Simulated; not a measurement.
Chalcopyrite AgGaS₂ was calculated with r²SCAN (PAW).

Run with plane-wave cutoff 560 eV, 8×8×8 k mesh, Fermi–Dirac smearing 0.01 eV, no spin polarisation, scalar-relativistic PAW data made under PBE.

The cell is scaled about its equilibrium volume:

Shape and atoms are relaxed at each volume.

```json
[
 {"V (Å³/atom)": "20.662", "P (GPa)": "3.05", "direct gap at Γ (eV)": "1.704", "c (Å)": "10.195", "a (Å)": "5.694"},
 {"V (Å³/atom)": "21.092", "P (GPa)": "1.43", "direct gap at Γ (eV)": "1.634", "c (Å)": "10.298", "a (Å)": "5.725"},
 {"V (Å³/atom)": "21.523", "P (GPa)": "-0.02", "direct gap at Γ (eV)": "1.568", "c (Å)": "10.389", "a (Å)": "5.757"},
 {"V (Å³/atom)": "21.953", "P (GPa)": "-1.30", "direct gap at Γ (eV)": "1.506", "c (Å)": "10.480", "a (Å)": "5.789"},
 {"V (Å³/atom)": "22.383", "P (GPa)": "-2.45", "direct gap at Γ (eV)": "1.448", "c (Å)": "10.565", "a (Å)": "5.822"}
]
```

A straight line through the gaps at Γ against ln V gives a volume deformation potential dE_g(Γ)/d ln V of -3.2 eV: the gap at Γ widens under compression.

Measured, for comparison: band gap 2.73 eV (temperature not stated, no zero-point or thermal correction, direct or pseudo-direct at Γ; as tabulated in Ghosh et al. (2024), arXiv:2401.16805).

Spin–orbit coupling is not included.

The program is a quantum-chemistry and plane-wave code.
